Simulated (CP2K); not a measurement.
# PM3 run of C3H6O (oxetane)

Aim: the vertical ionisation energy of C3H6O (oxetane) at PM3, from 2 runs. 

The calculation is run with CP2K 2026.2.

2 further runs of the same task are left out: 1 that didn't finish, 1 set aside as unsound or not needed.

**Experimental background.**

NIST CCCBDB quotes, for the gas: dipole moment 1.94 D.

How close the calculation comes is told below.

## Step 1: Starting point

The species is C3H6O (10 atoms), meant as a singlet with charge 0. As SMILES, `C1COC1`. The coordinates come from a PBE0-D4/def2-TZVP relaxation.

Bond lengths: C1–C2 1.532 Å, C2–O3 1.434 Å, C1–C4 1.532 Å, O3–C4 1.434 Å, C1–H5 1.089 Å, C1–H6 1.089 Å, C2–H7 1.095 Å, C2–H8 1.095 Å, C4–H9 1.095 Å, C4–H10 1.095 Å. Some angles: C1–C2–O3 91.9°, C2–C1–C4 84.4°, C2–O3–C4 91.7°, C1–C4–O3 91.9°, C1–C2–H7 115.7°, C1–C2–H8 115.8°, O3–C2–H7 111.7°, O3–C2–H8 111.8°, C2–C1–H5 115.3°, C2–C1–H6 115.5°.

## Step 2: The energy at PM3

molecule.xyz

```xyz
10

C     -0.599130     0.517750    -0.075190
C     -0.419380    -0.997090     0.061270
O      1.008280    -0.871970     0.109830
C      0.930030     0.555770     0.001820
H     -1.025190     0.851830    -1.020120
H     -1.121860     1.003500     0.747450
H     -0.819130    -1.441330     0.978800
H     -0.745780    -1.595590    -0.795340
H      1.348230     1.052830     0.883310
H      1.443940     0.924300    -0.891830
```

gas.inp

```
&global
   project gas
   run_type ENERGY
   print_level MEDIUM
&end global

&force_eval
   method Quickstep
   &dft
      &qs
         method PM3
         eps_default 1.0E-10
         &se
            &coulomb
               cutoff [angstrom] 50
               rc_range [angstrom] 0
            &end coulomb
            &exchange
               cutoff [angstrom] 50
               rc_range [angstrom] 0
            &end exchange
         &end se
      &end qs
      &poisson
         periodic NONE
         poisson_solver ANALYTIC
      &end poisson
      ! SCF settings
      &scf
         scf_guess ATOMIC
         eps_scf 1.0E-07
         max_scf 100
         &diagonalization
            algorithm STANDARD
         &end diagonalization
         &mixing
            method DIRECT_P_MIXING
            alpha 0.4
         &end mixing
      &end scf
      &print
         &moments
            periodic F
            reference COM
            max_moment 1
         &end moments
         &mo ON
            energies T
            occupation_numbers T
            ndigits 6
            &each
               qs_scf 0
            &end each
            add_last NUMERIC
         &end mo
         &hirshfeld OFF
         &end hirshfeld
      &end print
   &end dft
   &subsys
      ! box in angstrom
      &cell
         abc 12.6 12.6 12
         periodic NONE
      &end cell
      &topology
         coord_file_name molecule.xyz
         coord_file_format XYZ
         &center_coordinates
         &end center_coordinates
      &end topology
   &end subsys
&end force_eval
```

Command:

```bash
$ OMP_NUM_THREADS=1 cp2k.psmp gas.inp > gas.out
```

The program printed:

```text
CP2K| version string:                                       CP2K version 2026.2
[...]
 GLOBAL| Method name                                                        CP2K
[...]
 GLOBAL| Run type                                                         ENERGY
[...]
                             - Atoms:                                         10
[...]
                             - Spherical basis functions:                     22
[...]
 Number of electrons:                                                         24
[...]
     1 P_Mix/Diag. 0.40E+00    0.0     0.80476438       -20.4527900195 -2.05E+01
[...]
    17 DIIS/Diag.  0.27E-07    0.0     0.00000002       -27.2297794016 -8.53E-14
  *** SCF run converged in    17 steps ***
  Core-core repulsion energy [eV]:                           1662.96596592115498
  Core Hamiltonian energy [eV]:                             -1143.88405825770155
  Two-electron integral energy [eV]:                        -2520.08377457738425
  Electronic energy [eV]:                                   -2403.92594554639390
  Total energy [eV]:                                         -740.95997962523859
  Atomic reference energy [eV]:                               739.84221781921497
  Heat of formation [kcal/mol]:                               -25.77620163472201
[...]
 SE_DIPOLE| Moment [Debye]          1.29018109      -1.11596030       0.13585774
 SE_DIPOLE| Derivative [a.u.]       0.00000000       0.00000000       0.00000000
 ENERGY| Total FORCE_EVAL ( QS ) energy [hartree]            -27.229779401561458
[...]
```

Run time: 0.26 s. Hardware: 1 thread of Arm Neoverse V1, shared host.

## Step 3: The doublet cation, same level

molecule.xyz is that of step 2.

gas.inp

```
&global
  project gas
  run_type ENERGY
  print_level MEDIUM
&end global

&force_eval
  method Quickstep
  &dft
    charge 1
    multiplicity 2
    spin_polarized T
    &qs
      method PM3
      eps_default 1.0E-10
      &se
        &coulomb
          cutoff [angstrom] 50
          rc_range [angstrom] 0
        &end coulomb
        &exchange
          cutoff [angstrom] 50
          rc_range [angstrom] 0
        &end exchange
      &end se
    &end qs
    ! cluster boundary conditions
    &poisson
      periodic NONE
      poisson_solver ANALYTIC
    &end poisson
    ! self-consistent field
    &scf
      scf_guess ATOMIC
      eps_scf 1.0E-07
      max_scf 100
      &diagonalization
        algorithm STANDARD
      &end diagonalization
      &mixing
        method DIRECT_P_MIXING
        alpha 0.4
      &end mixing
    &end scf
    ! extra output
    &print
      &moments
        periodic F
        reference COM
        max_moment 1
      &end moments
      &mo ON
        energies T
        occupation_numbers T
        ndigits 6
        &each
          qs_scf 0
        &end each
        add_last NUMERIC
      &end mo
      &hirshfeld OFF
      &end hirshfeld
    &end print
  &end dft
  &subsys
    ! box in angstrom
    &cell
      abc [angstrom] 12.6 12.6 12
      periodic NONE
    &end cell
    &topology
      coord_file_name molecule.xyz
      coord_file_format XYZ
      &center_coordinates
      &end center_coordinates
    &end topology
  &end subsys
&end force_eval
```

Command:

```bash
$ OMP_NUM_THREADS=1 cp2k.psmp gas.inp > gas.out
```

The program printed:

```text
CP2K| version string:                                       CP2K version 2026.2
[...]
 GLOBAL| Method name                                                        CP2K
[...]
 GLOBAL| Run type                                                         ENERGY
[...]
                             - Atoms:                                         10
[...]
                             - Spherical basis functions:                     22
[...]
 Number of electrons:                                                         12
[...]
     1 P_Mix/Diag. 0.40E+00    0.0     0.39761967       -20.0072243504 -2.00E+01
[...]
    27 DIIS/Diag.  0.47E-07    0.0     0.00000005       -26.8603851758 -1.85E-13
  *** SCF run converged in    27 steps ***
  Core-core repulsion energy [eV]:                           1662.96596592115498
  Core Hamiltonian energy [eV]:                             -1107.95837513273909
  Two-electron integral energy [eV]:                        -2571.83168468331451
  Electronic energy [eV]:                                   -2393.87421747439612
  Total energy [eV]:                                         -730.90825155324126
  Atomic reference energy [eV]:                               739.84221781921497
  Heat of formation [kcal/mol]:                               206.02217272815639
[...]
 SE_DIPOLE| Moment [Debye]          0.22974065      -0.19956676      -0.00000374
 SE_DIPOLE| Derivative [a.u.]       0.00000000       0.00000000       0.00000000
 ENERGY| Total FORCE_EVAL ( QS ) energy [hartree]            -26.860385175785048
[...]
```

Run time: 0.3 s. Hardware: 1 thread of Arm Neoverse V1, shared host.

## Step 4: Outcome

Level: PM3.

| quantity | value |
| --- | --- |
| singlet C3H6O: total energy | -27.22978 Eh |
| singlet C3H6O: dipole moment | 1.71 D |
| singlet C3H6O: HOMO energy | -10.47 eV |
| singlet C3H6O: heat of formation | -25.8 kcal/mol |
| doublet cation: total energy | -26.86039 Eh |
| doublet cation: HOMO energy (highest over α and β) | -17.81 eV |
| doublet cation: heat of formation | 206.0 kcal/mol |
| vertical ionisation energy (to the doublet cation) | 10.052 eV |

**Reading.** The vertical ionisation energy comes to 10.05 eV (970 kJ/mol). The measured dipole moment is 1.94 D (NIST CCCBDB); the computed value is 0.23 D (12 %) too low.
